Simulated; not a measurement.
Question: PtS in space group P4_2/mmc (No. 131; Pt on 2c, S on 2e) is relaxed with PBEsol (plane waves, PAW). What lattice parameters of the conventional cell result?

Answer: a = 3.475 Å, c = 6.067 Å.

Question: Is it a metal or does it have a gap at this level?

Answer: A gap of 0.52 eV, direct.

Measured, for comparison: gap (eV) 0.80 [room temperature; as given in M. J. van Setten, M. Giantomassi, X. Gonze et al., Physical review. B. (2017), arXiv:1709.07349] against 0.52 (0.45 with spin–orbit coupling); HSE06 1.85. The calculation is for a static lattice.

The first step of the workflow began from a Materials Project structure, measured or hypothetical; the Crystallography Open Database files this formula in space group No. 131, but the cells were not matched. Whether it is the stable phase at ambient conditions was not checked. Symmetry was held in the PBEsol relaxation; its stability against distortions is not shown here. The run is not spin-polarised. Scalar-relativistic: spin–orbit coupling is off unless named, which matters more the heavier the elements.

Potentials: the later of the program's two PAW sets.
